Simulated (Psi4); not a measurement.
# NF3 (nitrogen trifluoride) at BHLYP/cc-pVTZ

What is the vertical ionisation energy of NF3 (nitrogen trifluoride) at BHLYP/cc-pVTZ? 

Program for the calculation: Psi4 1.11.

**The experiment to reproduce.**

NIST CCCBDB quotes, for the gas: dipole moment 0.23 D.

The results are compared with them further down.

**1. The molecule**

NF3: 4 atoms, total charge 0, spin state singlet. SMILES: `FN(F)F`. Geometry: relaxed at PBE0-D4/def2-TZVP.

Bond lengths: F1–N2 1.360 Å, N2–F3 1.360 Å, N2–F4 1.360 Å. Angles: F1–N2–F3 102.1°, F1–N2–F4 102.1°, F3–N2–F4 102.1°.

**2. Energy and gradient at BHLYP/cc-pVTZ**

Input file f3n.json:

```json
{
  "schema_name": "qcschema_input",
  "schema_version": 1,
  "molecule": {
    "schema_name": "qcschema_molecule",
    "schema_version": 2,
    "symbols": ["F", "N", "F", "F"],
    "geometry": [1.16031074, 0.00064251, 2.01620549, 0.66786701, -0.14012319, -0.50313958, -1.20239494, -1.90199045, -0.59004809, -0.62578281, 2.04149003, -0.92301783],
    "molecular_charge": 0,
    "molecular_multiplicity": 1,
    "fix_symmetry": "c1"
  },
  "driver": "gradient",
  "model": {
    "method": "bhhlyp",
    "basis": "cc-pVTZ"
  },
  "keywords": {
    "puream": true,
    "e_convergence": 1e-09,
    "d_convergence": 1e-08,
    "scf_type": "pk",
    "dft_radial_points": 99,
    "dft_spherical_points": 590
  }
}
```

The run is started by

```
$ psi4 --qcschema f3n.json -n 1 --memory 2200MB
```

stdout:

```text
[...]
  Running in c1 symmetry.
[...]
  Nuclear repulsion =  134.276059561418833
[...]
  Multiplicity = 1
[...]
  Nalpha       = 17
  Nbeta        = 17
[...]
    Number of basis functions: 120
[...]
   @RKS iter   1:  -353.96599164587485   -3.20417e-01   4.78075e-03 DIIS/ADIIS
[...]
   @RKS iter  11:  -354.06795802338792   -1.09139e-11   4.97128e-09 DIIS
[...]
    Orbital Energies [Eh]
    ---------------------
    Doubly Occupied:
       1A    -25.389777     2A    -25.389772     3A    -25.389754
       4A    -15.117701     5A     -1.554249     6A     -1.417003
       7A     -1.416995     8A     -0.950182     9A     -0.731717
      10A     -0.731715    11A     -0.699894    12A     -0.601507
      13A     -0.601505    14A     -0.552279    15A     -0.552277
      16A     -0.539981    17A     -0.442664
[...]
  @RKS Final Energy:  -354.06795802338792
   => Energetics <=
    Nuclear Repulsion Energy =            134.2760595614188333
    One-Electron Energy =                -758.3447360560417110
    Two-Electron Energy =                 289.7151936291577954
    DFT Exchange-Correlation Energy =     -19.7144751579228483
    Empirical Dispersion Energy =           0.0000000000000000
    VV10 Nonlocal Energy =                  0.0000000000000000
    Total Energy =                       -354.0679580233879165
[...]
 Multipole Moments:
 ------------------------------------------------------------------------------------
     Multipole            Electronic (a.u.)      Nuclear  (a.u.)        Total (a.u.)
 ------------------------------------------------------------------------------------
 L = 1.  Multiply by 2.5417464519 to convert [e a0] to [Debye]
 Dipole X            :         -0.1948792            0.2619290            0.0670497
 Dipole Y            :          0.0409368           -0.0549564           -0.0140195
 Dipole Z            :          0.1468244           -0.1973249           -0.0505006
 Magnitude           :                                                    0.0851030
[...]
  -Total Gradient:
     Atom            X                  Y                   Z
    ------   -----------------  -----------------  -----------------
       1        0.003213361239     0.000710825468     0.013943915901
       2        0.013873084479    -0.002901765484    -0.010447058771
       3       -0.010181143608    -0.010066144044    -0.000814969239
       4       -0.006898712007     0.012253752195    -0.002696197586
[...]
```

The result, in JSON:

```text
{
 "driver": "gradient",
 "model": {
  "method": "bhhlyp",
  "basis": "cc-pVTZ"
 },
 "success": true,
 "return_result": [0.0032133612392412636, 0.0007108254682380508, 0.013943915900615195, 0.01387308447892957, -0.0029017654836051357, -0.010447058771477294, -0.010181143608172627, -0.010066144043928693, -0.000814969238567026, -0.0068987120067696, 0.012253752195072659, -0.002696197585831891],
 "properties": {
  "calcinfo_nbasis": 120,
  "calcinfo_nmo": 120,
  "calcinfo_nalpha": 17,
  "calcinfo_nbeta": 17,
  "calcinfo_natom": 4,
  "nuclear_repulsion_energy": 134.27605956141883,
  "return_energy": -354.0679580233879,
  "return_gradient": [0.0032133612392412636, 0.0007108254682380508, 0.013943915900615195, 0.01387308447892957, -0.0029017654836051357, -0.010447058771477294, -0.010181143608172627, -0.010066144043928693, -0.000814969238567026, -0.0068987120067696, 0.012253752195072659, -0.002696197585831891],
  "scf_one_electron_energy": -758.3447360560417,
  "scf_two_electron_energy": 289.7151936291578,
  "scf_xc_energy": -19.71447515792285,
  "scf_dipole_moment": [0.06704973044449858, -0.014019542709164057, -0.050500594677227895],
  "scf_total_energy": -354.0679580233879,
  "scf_total_gradient": [0.0032133612392412636, 0.0007108254682380508, 0.013943915900615195, 0.01387308447892957, -0.0029017654836051357, -0.010447058771477294, -0.010181143608172627, -0.010066144043928693, -0.000814969238567026, -0.0068987120067696, 0.012253752195072659, -0.002696197585831891],
  "scf_iterations": 11
 }
}
```

Wall time 23 s (1 thread of Intel Xeon 6975P-C (Granite Rapids), shared host); peak memory 0.76 GiB.

**3. The doublet cation at the same level**

Input file input.in:

```
memory 2.2 GB

molecule {
  1 2
  F      0.614010     0.000340     1.066930
  N      0.353420    -0.074150    -0.266250
  F     -0.636280    -1.006490    -0.312240
  F     -0.331150     1.080310    -0.488440
  units angstrom
  symmetry c1
  no_reorient
  no_com
}

set {
  basis cc-pVTZ
  reference uks
  puream true
  e_convergence 1e-09
  d_convergence 1e-08
  scf_type pk
  dft_radial_points 99
  dft_spherical_points 590
  maxiter 100
}

e_tot, wfn = gradient('bhhlyp', return_wfn=True)
oeprop(wfn, 'MAYER_INDICES', 'QUADRUPOLE', 'DIPOLE', title='BHHLYP')
```

The run is started by

```
$ psi4 -i input.in -o input.out -n 1
```

input.out:

```text
[...]
  Running in c1 symmetry.
[...]
  Nuclear repulsion =  134.276059580442933
[...]
  Multiplicity = 2
[...]
  Nalpha       = 17
  Nbeta        = 16
[...]
    Number of basis functions: 120
[...]
   @UKS iter   1:  -353.33462240835405    3.10952e-01   6.36676e-03 ADIIS/DIIS
[...]
   @UKS iter  13:  -353.56724168088391   -1.21645e-11   8.51603e-09 DIIS
[...]
   @S^2 Observed:                7.676516267E-01
[...]
    Orbital Energies [Eh]
    ---------------------
    Alpha Occupied:
       1A    -25.763537     2A    -25.763534     3A    -25.763515
       4A    -15.559963     5A     -1.914421     6A     -1.771199
       7A     -1.771192     8A     -1.324811     9A     -1.087565
      10A     -1.087563    11A     -1.082653    12A     -0.949602
      13A     -0.949601    14A     -0.892469    15A     -0.892466
      16A     -0.881265    17A     -0.861462
    Alpha Virtual:
      18A     -0.284242    19A     -0.284231    20A     -0.245828
      21A      0.145020    22A      0.148368    23A      0.148369
      24A      0.212020    25A      0.447228    26A      0.447229
[...]
  @UKS Final Energy:  -353.56724168088391
   => Energetics <=
    Nuclear Repulsion Energy =            134.2760595804429329
    One-Electron Energy =                -746.2885502337653634
    Two-Electron Energy =                 277.8948399698269895
    DFT Exchange-Correlation Energy =     -19.4495909973885013
    Empirical Dispersion Energy =           0.0000000000000000
    VV10 Nonlocal Energy =                  0.0000000000000000
    Total Energy =                       -353.5672416808839102
[...]
  -Total Gradient:
     Atom            X                  Y                   Z
    ------   -----------------  -----------------  -----------------
       1       -0.028207884804     0.009539404326     0.064083385981
       2        0.146126954668    -0.030656845928    -0.110082953369
       3       -0.063235510341    -0.018658531330     0.025457666081
       4       -0.054676908222     0.039772748392     0.020527642903
[...]
 Multipole Moments:
 ------------------------------------------------------------------------------------
     Multipole            Electronic (a.u.)      Nuclear  (a.u.)        Total (a.u.)
 ------------------------------------------------------------------------------------
 L = 1.  Multiply by 2.5417464519 to convert [e a0] to [Debye]
 Dipole X            :          1.6647813           -1.3357340            0.3290473
 Dipole Y            :         -0.3494307            0.2804165           -0.0690143
 Dipole Z            :         -1.2541587            1.0062792           -0.2478796
 Magnitude           :                                                    0.4177073
 L = 2.  Multiply by 1.3450342976 to convert [e a0^2] to [Debye ang]
 Quadrupole XX       :        -43.6446042           31.7754329          -11.8691714
 Quadrupole XY       :         -8.3916685            8.4363529            0.0446844
[...]
```

Run time: 30 s. Hardware: 1 thread of Intel Xeon 6975P-C (Granite Rapids), shared host; peak memory 0.76 GiB.

**4. Results**

At BHLYP/cc-pVTZ:

| quantity | value |
| --- | --- |
| singlet NF3: total energy | -354.06796 Eh |
| singlet NF3: dipole moment | 0.22 D |
| singlet NF3: HOMO energy | -12.05 eV |
| singlet NF3: LUMO energy | 2.59 eV |
| singlet NF3: HOMO–LUMO gap | 14.64 eV |
| singlet NF3: largest force on an atom | 0.905 eV/Å |
| doublet cation: total energy | -353.56724 Eh |
| doublet cation: HOMO energy (highest over α and β) | -23.44 eV |
| doublet cation: LUMO energy (lowest over α and β) | -15.18 eV |
| doublet cation: ⟨S²⟩ | 0.768 |
| doublet cation: largest force on an atom | 9.539 eV/Å |
| vertical ionisation energy (to the doublet cation) | 13.625 eV |

What this shows: Removing an electron at fixed nuclei costs 13.63 eV (314 kcal/mol). The largest force (singlet NF3) is 0.91 eV/Å: the shape isn't a stationary point for this species at this level. −ε(HOMO) before ionisation, 12.05 eV, is 1.58 eV below this ionisation energy. At BHLYP/cc-pVTZ: Experiment gives 0.23 D for the dipole moment (NIST CCCBDB), so the computed value is 0.01 D (6 %) too low.
